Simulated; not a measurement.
ZnCu$_{2}$SnS$_{4}$ in space group I-4 (No. 82; Pearson symbol tI16) is relaxed with PBE in a plane-wave PAW code. What lattice parameters of the conventional cell result?

a = 5.468 Å, c = 10.936 Å.

Give the free coordinates with the occupied sites.

In one choice of origin and axes:

```tsv
atom	site	symmetry	x	y	z
Cu	2a	-4..	0.0000	0.0000	0.0000
Cu	2c	-4..	0.0000	0.5000	0.2500
Zn	2d	-4..	0.5000	0.0000	0.2500
Sn	2b	-4..	0.0000	0.0000	0.5000
S	8g	1	0.2583	0.2663	0.3706
```

Is it a metal or does it have a gap at this level?

No gap at this level.

Measured, for comparison: c (Å) 10.871 [temperature not stated; as given in S. Poyyapakkam Ramkumar, Y. Gillet, A. Miglio et al., Physical review. B. (2016), arXiv:1610.05678] against 10.936. The calculation is for a static lattice.

The PBE relaxation kept the symmetry of its start. No spin polarisation was allowed. Scalar-relativistic: spin–orbit coupling is off unless named, which matters more the heavier the elements.

Potentials: the later of the program's two PAW sets.
